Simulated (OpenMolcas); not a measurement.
# SVWN5/cc-pVDZ run of C2H6O (dimethyl ether)

Aim: energy and forces of C2H6O (dimethyl ether). 

The results are computed with OpenMolcas 26.06.

### 1 The system as given

C2H6O: 9 atoms, total charge 0, spin state singlet. SMILES: `COC`. The coordinates come from a PBE0-D4/def2-TZVP relaxation.

Bond lengths: C1–O2 1.399 Å, O2–C3 1.399 Å, C1–H4 1.100 Å, C1–H5 1.090 Å, C1–H6 1.100 Å, C3–H7 1.100 Å, C3–H8 1.090 Å, C3–H9 1.100 Å. Some angles: C1–O2–C3 112.1°, O2–C1–H4 111.6°, O2–C1–H5 107.7°, O2–C1–H6 111.6°, O2–C3–H7 111.6°, O2–C3–H8 107.7°, O2–C3–H9 111.6°, H4–C1–H5 108.9°, H4–C1–H6 108.2°, H5–C1–H6 108.9°.

### 2 Energy and gradient at SVWN5/cc-pVDZ

coord.xyz

```xyz
9

C     -0.413190     0.872670    -0.645330
O      0.563380    -0.127830    -0.595980
C      0.479050    -0.887610     0.575660
H     -1.427650     0.449000    -0.618190
H     -0.283130     1.417120    -1.580990
H     -0.312930     1.577090     0.193180
H     -0.493490    -1.394000     0.659910
H      1.266920    -1.640470     0.540090
H      0.621040    -0.265980     1.471640
```

calc.input

```
* C2H6O Kohn-Sham DFT
>>> EXPORT MOLCAS_PRINT=2

&GATEWAY
 BasLib
 $CurrDir
 Coord
 coord.xyz
 Basis
 cc-pVDZ
 Group
 NoSym

&SEWARD
 GridInput
 Grid=UltraFine
 End of Grid

&SCF
 KSDFT
 SVWN5
 Thresholds
 1e-10 1e-07 1e-07 1e-05
 PrOrbitals
 1 2

&ALASKA
```

The basis set cc-pVDZ is read from a file made from the Basis Set Exchange's data (not shown).

Command:

```console
$ export MOLCAS_MEM=1860
$ pymolcas calc.input > calc.log
```

Q: Predict the results. Wanted: total energy; dipole moment; HOMO energy; LUMO energy; HOMO–LUMO gap; largest force on an atom.

**Answer.** As computed:

At SVWN5/cc-pVDZ:

```
                quantity          value
            total energy  -153.71198 Eh
           dipole moment         1.06 D
             HOMO energy       -5.56 eV
             LUMO energy        0.98 eV
           HOMO–LUMO gap        6.53 eV
largest force on an atom     1.032 eV/Å
```

What this shows: Mulliken charges run from -0.24 on O2 to +0.07 on H5; they depend strongly on the basis. The largest force is 1.03 eV/Å: the shape isn't a stationary point for this species at this level. The measured dipole moment is 1.30 D (NIST CCCBDB); the computed value is 0.24 D (18 %) too low.

**Sources of the measured values.**

NIST CCCBDB quotes, for the gas: dipole moment 1.3 D.

Cost: the OpenMolcas run behind this (9 atoms in its input) needed 22 s of wall time on one thread of Arm Neoverse V1. The host was shared, so the time is rough.
